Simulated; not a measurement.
ZrSe$_{2}$ (CdI2 type): measured values beside static-lattice DFT from the program (plane waves, PAW), each functional on its own relaxed cell.

Basis and source of the measured values:
- a, c: temperature not stated; as given in Torbjörn Björkman, The Journal of Chemical Physics (2014), arXiv:1406.2436
- gap: fundamental, indirect; temperature not stated; sources disagree; as given in Miłosz Rybak, Tomasz Woźniak, Magdalena Birowska et al., Nanomaterials (2022), arXiv:2210.12074

| quantity | measured | r²SCAN+D4 |
|---|---|---|
| a (Å) | 3.770 | 3.797 |
| c (Å) | 6.122 | 6.262 |
| gap (eV) | 1.18 | 0.70 |
| gap with spin–orbit coupling (eV) | 1.18 | 0.56 |

Where the basis is not the static lattice, differences also hold thermal and zero-point effects, which the calculations leave out.

The cell was relaxed under the symmetry of its start. Rows with no word on spin ran without spin polarisation. Scalar-relativistic: spin–orbit coupling is off unless named, which matters more the heavier the elements.

Potentials: the later of the program's two PAW sets.

The program is a plane-wave DFT code.
